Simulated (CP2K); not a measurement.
**PBE0/aug-cc-pVTZ run of H2S (hydrogen sulfide)**

Aim: the energy change on altering one bond length of H2S (hydrogen sulfide) at PBE0/aug-cc-pVTZ, from 2 runs. 

The results are computed with CP2K 2026.2.

**Measured values to compare with.**

From NIST CCCBDB, for the gas: dipole moment 0.97 D.

The runs below are set against these values where they give the same quantity.

## (1) Starting point

H2S has 3 atoms, charge 0, and is taken as a singlet. As SMILES, `S`. The coordinates come from a PBE0-D4/def2-TZVP relaxation.

Bond lengths: S1–H2 1.341 Å, S1–H3 1.341 Å. Angles: H2–S1–H3 92.3°.

## (2) A single-point energy at PBE0/aug-cc-pVTZ

molecule.inp reads:

```
&GLOBAL
  PROJECT molecule
  RUN_TYPE ENERGY
  PRINT_LEVEL MEDIUM
&END GLOBAL

&FORCE_EVAL
  METHOD Quickstep
  &DFT
    BASIS_SET_FILE_NAME ./aug_cc_pvtz.basis
    POTENTIAL_FILE_NAME POTENTIAL
    ! Quickstep
    &QS
      METHOD GAPW
      EPS_DEFAULT 1.0E-10
    &END QS
    &MGRID
      CUTOFF 280
      REL_CUTOFF 50
      NGRIDS 4
    &END MGRID
    ! cluster boundary conditions
    &POISSON
      PERIODIC NONE
      POISSON_SOLVER MULTIPOLE
    &END POISSON
    &SCF
      SCF_GUESS ATOMIC
      EPS_SCF 1.0E-07
      MAX_SCF 80
      ADDED_MOS 5
      &DIAGONALIZATION
        ALGORITHM STANDARD
      &END DIAGONALIZATION
      &MIXING
        METHOD DIRECT_P_MIXING
        ALPHA 0.4
      &END MIXING
    &END SCF
    ! exchange and correlation
    &XC
      &XC_FUNCTIONAL
        &HYB_GGA_XC_PBEH
        &END HYB_GGA_XC_PBEH
      &END XC_FUNCTIONAL
      ! exact exchange
      &HF
        FRACTION 0.25
        &SCREENING
          EPS_SCHWARZ 1.0E-10
        &END SCREENING
        &MEMORY
          MAX_MEMORY 1050
        &END MEMORY
      &END HF
    &END XC
    &PRINT
      &MOMENTS
        PERIODIC F
        REFERENCE COM
        MAX_MOMENT 1
      &END MOMENTS
      &MO ON
        ENERGIES T
        OCCUPATION_NUMBERS T
        NDIGITS 6
        &EACH
          QS_SCF 0
        &END EACH
        ADD_LAST NUMERIC
      &END MO
      &LOWDIN ON
      &END LOWDIN
      &HIRSHFELD OFF
      &END HIRSHFELD
    &END PRINT
  &END DFT
  ! atoms, cell and kinds
  &SUBSYS
    &CELL
      ABC 9.7 10.3 9.3
      PERIODIC NONE
    &END CELL
    &COORD
      S      0.495500    -0.280600     0.243900
      H      0.097900     0.997700     0.162400
      H     -0.593400    -0.717100    -0.406300
    &END COORD
    &TOPOLOGY
      &CENTER_COORDINATES
      &END CENTER_COORDINATES
    &END TOPOLOGY
    &KIND S
      BASIS_SET aug-cc-pVTZ
      POTENTIAL ALL
      LEBEDEV_GRID 194
      RADIAL_GRID 100
    &END KIND
    &KIND H
      BASIS_SET aug-cc-pVTZ
      POTENTIAL ALL
      LEBEDEV_GRID 194
      RADIAL_GRID 100
    &END KIND
  &END SUBSYS
&END FORCE_EVAL
```

Started as:

```sh
OMP_NUM_THREADS=1 cp2k.psmp -i molecule.inp > molecule.out 2>&1
```

Standard output, shortened:

```text
CP2K| version string:                                       CP2K version 2026.2
[...]
 GLOBAL| Method name                                                        CP2K
[...]
 GLOBAL| Run type                                                         ENERGY
[...]
 DFT| Spin restricted Kohn-Sham (RKS) calculation                            RKS
 DFT| Multiplicity                                                             1
[...]
 DFT| Charge                                                                   0
[...]
 FUNCTIONAL| HYB_GGA_XC_PBEH:
[...]
 QS| Method:                                                                GAPW
[...]
 QS| Density cutoff [a.u.]:                                                140.0
[...]
 QS| Relative density cutoff [a.u.]:                                        25.0
[...]
                             - Atoms:                                          3
[...]
                             - Spherical basis functions:                     96
[...]
 Number of electrons:                                                         18
[...]
     1 P_Mix/Diag. 0.40E+00   11.5     0.99261039      -399.2834843468 -3.99E+02
[...]
    13 DIIS/Diag.  0.40E-07    1.4     0.00000004      -399.2681059489  5.68E-14
  *** SCF run converged in    13 steps ***
[...]
  Overlap energy of the core charge distribution:               0.00000064154577
  Self energy of the core charge distribution:               -174.76444004657884
  Core Hamiltonian energy:                                   -227.35669916639910
  Hartree energy:                                              40.77700302345819
  Exchange-correlation energy:                                 -3.16292297453216
  Hartree-Fock Exchange energy:                                -6.42141028402522
[...]
                     Mulliken Population Analysis
 #  Atom  Element  Kind  Atomic population                           Net charge
       1     S        1         16.271807                             -0.271807
       2     H        2          0.864443                              0.135557
       3     H        2          0.863750                              0.136250
 # Total charge                             18.000000                 -0.000000
[...]
  Dipole moment [Debye]
    X= -0.8430280E+00 Y=  0.4758990E+00 Z= -0.4162726E+00  Total=      1.0537832
 ENERGY| Total FORCE_EVAL ( QS ) energy [hartree]           -399.268105948901848
[...]
```

Run time: 29 s. Hardware: 1 thread of Arm Neoverse V1, shared host; peak memory 0.64 GiB.

## (3) The distorted shape, same level

job.inp reads:

```
&FORCE_EVAL
  METHOD QS
  &DFT
    BASIS_SET_FILE_NAME ./aug_cc_pvtz.basis
    POTENTIAL_FILE_NAME POTENTIAL
    CHARGE 0
    MULTIPLICITY 1
    &QS
      METHOD GAPW
      EPS_DEFAULT 1.0E-10
    &END QS
    # real-space grids
    &MGRID
      CUTOFF 280
      REL_CUTOFF 50
      NGRIDS 4
    &END MGRID
    &POISSON
      PERIODIC NONE
      POISSON_SOLVER MULTIPOLE
    &END POISSON
    &SCF
      SCF_GUESS ATOMIC
      EPS_SCF 1.0E-07
      MAX_SCF 100
      ADDED_MOS 3
      &DIAGONALIZATION
        ALGORITHM STANDARD
      &END DIAGONALIZATION
      &MIXING
        METHOD DIRECT_P_MIXING
        ALPHA 0.4
      &END MIXING
    &END SCF
    # exchange and correlation
    &XC
      &XC_FUNCTIONAL
        &HYB_GGA_XC_PBEH
        &END HYB_GGA_XC_PBEH
      &END XC_FUNCTIONAL
      &HF
        FRACTION 0.25
        &SCREENING
          EPS_SCHWARZ 1.0E-10
          SCREEN_ON_INITIAL_P F
        &END SCREENING
        &INTERACTION_POTENTIAL
          POTENTIAL_TYPE COULOMB
        &END INTERACTION_POTENTIAL
        &MEMORY
          MAX_MEMORY 1050
        &END MEMORY
      &END HF
    &END XC
    &PRINT
      &MOMENTS
        PERIODIC F
        REFERENCE COM
        MAX_MOMENT 1
      &END MOMENTS
      &MO ON
        ENERGIES T
        OCCUPATION_NUMBERS T
        NDIGITS 6
        &EACH
          QS_SCF 0
        &END EACH
        ADD_LAST NUMERIC
      &END MO
      &LOWDIN ON
      &END LOWDIN
      &HIRSHFELD OFF
      &END HIRSHFELD
    &END PRINT
  &END DFT
  &SUBSYS
    # box in angstrom
    &CELL
      ABC [angstrom] 10 10.4 9.4
      PERIODIC NONE
    &END CELL
    &COORD
      UNIT bohr
      S      1.5536043    -0.2828259     0.8294726
      H      0.8022492     2.1328110     0.6754599
      H     -1.1213635    -1.3551226    -0.7677957
    &END COORD
    &TOPOLOGY
      &CENTER_COORDINATES
      &END CENTER_COORDINATES
    &END TOPOLOGY
    &KIND S
      BASIS_SET aug-cc-pVTZ
      POTENTIAL ALL
      LEBEDEV_GRID 194
      RADIAL_GRID 100
    &END KIND
    &KIND H
      BASIS_SET aug-cc-pVTZ
      POTENTIAL ALL
      LEBEDEV_GRID 194
      RADIAL_GRID 100
    &END KIND
  &END SUBSYS
&END FORCE_EVAL

&GLOBAL
  PROJECT job
  RUN_TYPE ENERGY
  PRINT_LEVEL MEDIUM
&END GLOBAL
```

Started as:

```sh
OMP_NUM_THREADS=1 cp2k.psmp -i job.inp -o job.out
```

Standard output, shortened:

```text
CP2K| version string:                                       CP2K version 2026.2
[...]
 GLOBAL| Method name                                                        CP2K
[...]
 GLOBAL| Run type                                                         ENERGY
[...]
 DFT| Spin restricted Kohn-Sham (RKS) calculation                            RKS
 DFT| Multiplicity                                                             1
[...]
 DFT| Charge                                                                   0
[...]
 FUNCTIONAL| HYB_GGA_XC_PBEH:
[...]
 QS| Method:                                                                GAPW
[...]
 QS| Density cutoff [a.u.]:                                                140.0
[...]
 QS| Relative density cutoff [a.u.]:                                        25.0
[...]
                             - Atoms:                                          3
[...]
                             - Spherical basis functions:                     96
[...]
 Number of electrons:                                                         18
[...]
     1 P_Mix/Diag. 0.40E+00   11.5     0.98279049      -399.1392645215 -3.99E+02
[...]
    13 DIIS/Diag.  0.64E-07    1.4     0.00000005      -399.2254590577 -5.12E-13
  *** SCF run converged in    13 steps ***
[...]
  Overlap energy of the core charge distribution:               0.00000032108519
  Self energy of the core charge distribution:               -174.76444004657884
  Core Hamiltonian energy:                                   -227.55435343312277
  Hartree energy:                                              40.95821309138454
  Exchange-correlation energy:                                 -3.09511043057785
  Hartree-Fock Exchange energy:                                -6.39454527678451
[...]
                     Mulliken Population Analysis
 #  Atom  Element  Kind  Atomic population                           Net charge
       1     S        1         16.260043                             -0.260043
       2     H        2          0.857229                              0.142771
       3     H        2          0.882728                              0.117272
 # Total charge                             18.000000                  0.000000
[...]
  Dipole moment [Debye]
    X= -0.8338003E+00 Y=  0.4779489E+00 Z= -0.4111522E+00  Total=      1.0453249
 ENERGY| Total FORCE_EVAL ( QS ) energy [hartree]           -399.225459057650426
[...]
```

It took 30 s on 1 thread of Arm Neoverse V1, shared host; peak memory 0.67 GiB.

## (4) Summary of results

At PBE0/aug-cc-pVTZ:

| quantity | value |
| --- | --- |
| first shape: total energy | -399.26811 Eh |
| first shape: dipole moment | 1.05 D |
| first shape: HOMO energy | -7.55 eV |
| first shape: LUMO energy | -0.29 eV |
| first shape: HOMO–LUMO gap | 7.26 eV |
| distorted shape: total energy | -399.22546 Eh |
| distorted shape: dipole moment | 1.05 D |
| distorted shape: HOMO energy | -7.50 eV |
| distorted shape: LUMO energy | -1.84 eV |
| distorted shape: HOMO–LUMO gap | 5.66 eV |
| energy change with the S1–H3 bond stretched from 1.341 to 1.744 Å | 1.160 eV |

**Reading.** With the S1–H3 bond stretched from 1.341 to 1.744 Å the energy rises by 1.16 eV (27 kcal/mol). The measured dipole moment is 0.97 D (NIST CCCBDB); the computed value is 0.08 D (9 %) too high.
